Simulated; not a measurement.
How well does each level of theory give the band gap of rutile GeO2?

Reference value: 4.68 eV (measured, temperature not stated, no zero-point or thermal correction, direct (forbidden), UV absorption; as tabulated in Mengle et al. (2019), arXiv:1905.10301).

```json
[
 {"level (code)": "LDA+SOC", "value (eV)": "1.81 (direct)", "cell (Å³/atom)": "9.23", "difference (eV)": "-2.87"},
 {"level (code)": "PBEsol+SOC", "value (eV)": "1.85 (direct)", "cell (Å³/atom)": "9.23", "difference (eV)": "-2.83"},
 {"level (code)": "r²SCAN-D4", "value (eV)": "2.60 (direct)", "cell (Å³/atom)": "9.24", "difference (eV)": "-2.08"},
 {"level (code)": "G0W0@PBE+SOC", "value (eV)": "4.07", "cell (Å³/atom)": "9.26", "difference (eV)": "-0.61"}
]
```

Of the ranked levels G0W0@PBE+SOC (-0.61 eV) comes nearest. Among them LDA+SOC (-2.87 eV) misses by most. Of the ranked levels only G0W0@PBE+SOC lands within 1 eV. All 4 levels lie below the reference.

Density-functional gaps are differences of (generalised) Kohn–Sham levels of a static lattice; semilocal ones lie below quasiparticle gaps as a rule. Measured gaps hold zero-point and thermal shifts unless a correction is named. Spin–orbit coupling is included only where a level's name says +SOC; with heavier elements it mostly lowers gaps and can invert bands.  G0W0@PBE+SOC: filled d or f shells below the valence bands can shift G0W0 gaps through exchange with them, which wasn't tested here. G0W0@PBE+SOC: spin–orbit coupling enters as the shift of the gap found with a semilocal functional. LDA+SOC and PBEsol+SOC values are at a measured cell with atoms relaxed with PBEsol; G0W0@PBE+SOC at a slightly different measured cell with published atom positions; r²SCAN-D4 at the level's own equilibrium cell. Cutoffs differ between the levels. The program's density-functional and Hartree–Fock values are scalar-relativistic unless marked +SOC, with PAW data made under PBE.

Differences are worked out from the printed values.

The program is an electronic-structure code.
